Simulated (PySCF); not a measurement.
# RPA@PBE/6-31G run of H3O+ (oxonium)

What is the vertical ionisation energy of H3O+ (oxonium) at RPA@PBE/6-31G? The job is set up through a Python script.

The results are computed with PySCF 2.14.0.

### 1 The system as given

The species is H3O+ (4 atoms), typed as a singlet with charge +1. SMILES: `[OH3+]`. Geometry: relaxed at PBE0-D4/def2-TZVP.

Bond lengths: O1–H2 0.978 Å, O1–H3 0.978 Å, O1–H4 0.978 Å. Angles: H2–O1–H3 113.0°, H2–O1–H4 113.0°, H3–O1–H4 113.0°.

### 2 The energy at RPA@PBE/6-31G

The input, calc.py:

```python
from pyscf import gto, dft
from pyscf.gw.rpa import RPA

mol = gto.M(
    atom=[
    ('O', (0.181970, -0.056700, -0.052760)),
    ('H', (0.219060, 0.918440, 0.015140)),
    ('H', (-0.408890, -0.368290, -0.767380)),
    ('H', (0.007860, -0.493450, 0.805020)),
],
    spin=0,
    max_memory=1860,
    basis='6-31g',
    charge=1,
    verbose=4,
)

mf = dft.RKS(mol, xc='pbe')
mf.conv_tol = 1e-10
mf.grids.level = 5
mf.kernel()
if not mf.converged:
    mf = mf.newton().run(mf.mo_coeff, mf.mo_occ)

rpa = RPA(mf, frozen=1)
rpa.kernel()
e_exx = mf.to_hf().energy_tot(mf.make_rdm1())
etot = e_exx + rpa.e_corr
print('Final energy', etot)
```

Run with:

```
$ OMP_NUM_THREADS=1 python calc.py
```

Standard output:

```text
PySCF version 2.14.0

[INPUT] num. atoms = 4
[INPUT] num. electrons = 10
[INPUT] charge = 1
[INPUT] spin (= nelec alpha-beta = 2S) = 0
[INPUT] symmetry False subgroup None
[INPUT] Mole.unit = angstrom
[INPUT] Symbol           X                Y                Z      unit          X                Y                Z       unit  Magmom
[INPUT]  1 O      0.181970000000  -0.056700000000  -0.052760000000 AA    0.343873462887  -0.107147471263  -0.099701950332 Bohr   0.0
[INPUT]  2 H      0.219060000000   0.918440000000   0.015140000000 AA    0.413963404847   1.735600061846   0.028610453526 Bohr   0.0
[INPUT]  3 H     -0.408890000000  -0.368290000000  -0.767380000000 AA   -0.772690115073  -0.695967234416  -1.450138033469 Bohr   0.0
[INPUT]  4 H      0.007860000000  -0.493450000000   0.805020000000 AA    0.014853247339  -0.932485356167   1.521267324797 Bohr   0.0

nuclear repulsion = 13.9563073672582
number of shells = 11
number of NR pGTOs = 34
number of NR cGTOs = 15
basis = 6-31g
ecp = {}

******** <class 'pyscf.dft.rks.RKS'> ********
method = RKS
initial guess = minao
damping factor = 0
level_shift factor = 0
DIIS = <class 'pyscf.scf.diis.CDIIS'>
diis_start_cycle = 1
diis_space = 8
diis_damp = 0
SCF conv_tol = 1e-10
SCF conv_tol_grad = None
SCF max_cycles = 50
direct_scf = True
direct_scf_tol = 1e-13
XC library pyscf.dft.libxc version 7.0.0
    S. Lehtola, C. Steigemann, M. J.T. Oliveira, and M. A.L. Marques.,  SoftwareX 7, 1–5 (2018)
XC functionals = pbe
    J. P. Perdew, K. Burke, and M. Ernzerhof.,  Phys. Rev. Lett. 77, 3865 (1996)
    J. P. Perdew, K. Burke, and M. Ernzerhof.,  Phys. Rev. Lett. 78, 1396 (1997)
    J. P. Perdew, K. Burke, and M. Ernzerhof.,  Phys. Rev. Lett. 77, 3865 (1996)
    J. P. Perdew, K. Burke, and M. Ernzerhof.,  Phys. Rev. Lett. 78, 1396 (1997)
radial grids:
    Treutler-Ahlrichs [JCP 102, 346 (1995); DOI:10.1063/1.469408] (M4) radial grids

becke partition: Becke, JCP 88, 2547 (1988); DOI:10.1063/1.454033
pruning grids: <function nwchem_prune>
grids dens level: 5
symmetrized grids: False
atomic radii adjust function: <function treutler_atomic_radii_adjust>
small_rho_cutoff = 0
Set gradient conv threshold to 1e-05
Initial guess from minao.
tot grids = 113600
init E= -76.9530031817676
  HOMO = -0.444750138869124  LUMO = -0.0233603884580604  gap/eV = 11.46660
cycle= 1 E= -76.5575946559541  delta_E= 0.395  |g|= 0.399  |ddm|=  1.4
  HOMO = -0.572119751116036  LUMO = -0.270702284890515  gap/eV = 8.20199
cycle= 2 E= -76.5175310454677  delta_E= 0.0401  |g|= 0.623  |ddm|= 0.501
  HOMO = -0.673222328652134  LUMO = -0.296375183231991  gap/eV = 10.25453
cycle= 3 E= -76.5863899421888  delta_E= -0.0689  |g|= 0.0202  |ddm|= 0.332
  HOMO = -0.667985824528039  LUMO = -0.291892581748285  gap/eV = 10.23402
cycle= 4 E= -76.5864681551645  delta_E= -7.82e-05  |g|= 0.000568  |ddm|= 0.0145
  HOMO = -0.667757798380842  LUMO = -0.291895864524482  gap/eV = 10.22772
cycle= 5 E= -76.5864682523094  delta_E= -9.71e-08  |g|= 3.42e-05  |ddm|= 0.000764
  HOMO = -0.66776382260282  LUMO = -0.291903127868657  gap/eV = 10.22769
cycle= 6 E= -76.5864682525506  delta_E= -2.41e-10  |g|= 8.49e-06  |ddm|= 3.52e-05
  HOMO = -0.667765547847474  LUMO = -0.291904094041234  gap/eV = 10.22771
cycle= 7 E= -76.5864682525636  delta_E= -1.3e-11  |g|= 2.85e-08  |ddm|= 4.46e-06
  HOMO = -0.667765537778718  LUMO = -0.291904094442752  gap/eV = 10.22771
Extra cycle  E= -76.5864682525636  delta_E=    0  |g|= 2.07e-08  |ddm|= 6.13e-08
converged SCF energy = -76.5864682525636

******** <class 'pyscf.gw.rpa.RPA'> ********
method = RPA
nocc = 4  nmo = 14
frozen orbitals = 1
mem_avail = 1676.81  mem_blk = 0.00  auxlen = 98

******** <class 'pyscf.df.df.DF'> ********
auxbasis = auxmol.basis = {'O': 'cc-pvdz-ri', 'H': 'cc-pvdz-ri'}
Lowest orbital energy difference:  3.7586e-01
E(RPA) = -76.4629728835879  E_corr = -0.196520057817033  E_hf = -76.2664528257708
Final energy -76.46187816257846
```

Wall time 1.1 s (1 thread of Intel Xeon 6975P-C (Granite Rapids), shared host); peak memory 0.17 GiB.

### 3 Doublet [H3O]2+, same level

The input, start.xyz:

```xyz
4

O      0.181970    -0.056700    -0.052760
H      0.219060     0.918440     0.015140
H     -0.408890    -0.368290    -0.767380
H      0.007860    -0.493450     0.805020
```

The input, run.py:

```python
from pyscf import gto, dft
from pyscf.gw.urpa import URPA

mol = gto.M(
    atom='start.xyz',
    max_memory=1860,
    spin=1,
    charge=2,
    basis='6-31g',
    verbose=4,
)

mf = dft.UKS(mol, xc='pbe')
mf.conv_tol = 1e-10
mf.grids.level = 5
mf.kernel()
if not mf.converged:
    mf = mf.newton().run(mf.mo_coeff, mf.mo_occ)

rpa = URPA(mf, frozen=1)
rpa.kernel()
e_exx = mf.to_hf().energy_tot(mf.make_rdm1())
e_final = e_exx + rpa.e_corr
print('Final energy', e_final)
```

Run with:

```
$ OMP_NUM_THREADS=1 python run.py
```

Standard output:

```text
PySCF version 2.14.0

[INPUT] num. atoms = 4
[INPUT] num. electrons = 9
[INPUT] charge = 2
[INPUT] spin (= nelec alpha-beta = 2S) = 1
[INPUT] symmetry False subgroup None
[INPUT] Mole.unit = angstrom
[INPUT] Symbol           X                Y                Z      unit          X                Y                Z       unit  Magmom
[INPUT]  1 O      0.181970000000  -0.056700000000  -0.052760000000 AA    0.343873462887  -0.107147471263  -0.099701950332 Bohr   0.0
[INPUT]  2 H      0.219060000000   0.918440000000   0.015140000000 AA    0.413963404847   1.735600061846   0.028610453526 Bohr   0.0
[INPUT]  3 H     -0.408890000000  -0.368290000000  -0.767380000000 AA   -0.772690115073  -0.695967234416  -1.450138033469 Bohr   0.0
[INPUT]  4 H      0.007860000000  -0.493450000000   0.805020000000 AA    0.014853247339  -0.932485356167   1.521267324797 Bohr   0.0

nuclear repulsion = 13.9563073672582
number of shells = 11
number of NR pGTOs = 34
number of NR cGTOs = 15
basis = 6-31g
ecp = {}

******** <class 'pyscf.dft.uks.UKS'> ********
method = UKS
initial guess = minao
damping factor = 0
level_shift factor = 0
DIIS = <class 'pyscf.scf.diis.CDIIS'>
diis_start_cycle = 1
diis_space = 8
diis_damp = 0
SCF conv_tol = 1e-10
SCF conv_tol_grad = None
SCF max_cycles = 50
direct_scf = True
direct_scf_tol = 1e-13
number electrons alpha = 5  beta = 4
XC library pyscf.dft.libxc version 7.0.0
    S. Lehtola, C. Steigemann, M. J.T. Oliveira, and M. A.L. Marques.,  SoftwareX 7, 1–5 (2018)
XC functionals = pbe
    J. P. Perdew, K. Burke, and M. Ernzerhof.,  Phys. Rev. Lett. 77, 3865 (1996)
    J. P. Perdew, K. Burke, and M. Ernzerhof.,  Phys. Rev. Lett. 78, 1396 (1997)
    J. P. Perdew, K. Burke, and M. Ernzerhof.,  Phys. Rev. Lett. 77, 3865 (1996)
    J. P. Perdew, K. Burke, and M. Ernzerhof.,  Phys. Rev. Lett. 78, 1396 (1997)
radial grids:
    Treutler-Ahlrichs [JCP 102, 346 (1995); DOI:10.1063/1.469408] (M4) radial grids

becke partition: Becke, JCP 88, 2547 (1988); DOI:10.1063/1.454033
pruning grids: <function nwchem_prune>
grids dens level: 5
symmetrized grids: False
atomic radii adjust function: <function treutler_atomic_radii_adjust>
small_rho_cutoff = 0
Set gradient conv threshold to 1e-05
tot grids = 113600
init E= -76.9530031817676
[... the frontier-level lines of each cycle are left out ...]

cycle= 1 E= -75.6444990036499  delta_E= 1.31  |g|= 0.274  |ddm|= 1.07
cycle= 2 E= -75.6463203091939  delta_E= -0.00182  |g|= 0.305  |ddm|= 0.371
cycle= 3 E= -75.6807931188964  delta_E= -0.0345  |g|= 0.0162  |ddm|= 0.171
cycle= 4 E= -75.68092362293  delta_E= -0.000131  |g|= 0.00238  |ddm|= 0.0135
cycle= 5 E= -75.6809281759682  delta_E= -4.55e-06  |g|= 0.000531  |ddm|= 0.00257
cycle= 6 E= -75.6809284505887  delta_E= -2.75e-07  |g|= 2.61e-05  |ddm|= 0.000737
cycle= 7 E= -75.6809284511771  delta_E= -5.88e-10  |g|= 2.87e-06  |ddm|= 3.63e-05
cycle= 8 E= -75.6809284511808  delta_E= -3.69e-12  |g|= 1.28e-07  |ddm|= 2.34e-06
Extra cycle  E= -75.6809284511808  delta_E= -2.84e-14  |g|= 1.54e-07  |ddm|= 1.56e-07
converged SCF energy = -75.6809284511808  <S^2> = 0.75153228  2S+1 = 2.0015317

******** <class 'pyscf.gw.urpa.URPA'> ********
nocc = (np.int64(4), np.int64(3)), nmo = (14, 14)
frozen orbitals 1
mem_avail = 1726.64  mem_blk = 0.00  auxlen = 98

******** <class 'pyscf.df.df.DF'> ********
auxbasis = auxmol.basis = {'H': 'cc-pvdz-ri', 'O': 'cc-pvdz-ri'}
Lowest orbital energy difference: ( 6.4435e-01,  2.3587e-01)
E(URPA) = -75.5752512867737  E_corr = -0.15763290821622  E_hf = -75.4176183785575
Final energy -75.57414005038497
```

Run time: 1.5 s. Hardware: 1 thread of Intel Xeon 6975P-C (Granite Rapids), shared host; peak memory 0.18 GiB.

### 4 Results

Level: RPA@PBE/6-31G, 1 core orbital frozen.

| quantity | value |
| --- | --- |
| singlet H3O+: total energy | -76.46188 Eh |
| singlet H3O+: HOMO energy (PBE Kohn–Sham orbitals) | -18.17 eV |
| singlet H3O+: LUMO energy (PBE Kohn–Sham orbitals) | -7.94 eV |
| singlet H3O+: HOMO–LUMO gap (PBE Kohn–Sham orbitals) | 10.23 eV |
| singlet H3O+: RPA correlation energy (valence) | -196.5 mEh |
| doublet [H3O]2+: total energy | -75.57414 Eh |
| doublet [H3O]2+: HOMO energy (PBE Kohn–Sham orbitals) (highest over α and β) | -34.97 eV |
| doublet [H3O]2+: LUMO energy (PBE Kohn–Sham orbitals) (lowest over α and β) | -30.80 eV |
| doublet [H3O]2+: RPA correlation energy (valence) | -157.6 mEh |
| doublet [H3O]2+: ⟨S²⟩ | 0.752 |
| vertical ionisation energy (to the doublet dication) | 24.157 eV |

In words: Removing an electron at fixed nuclei costs 24.16 eV (2331 kJ/mol). Mulliken charges (singlet H3O+) of the mean-field density run from -0.58 on O1 to +0.53 on H2; they depend strongly on the basis.
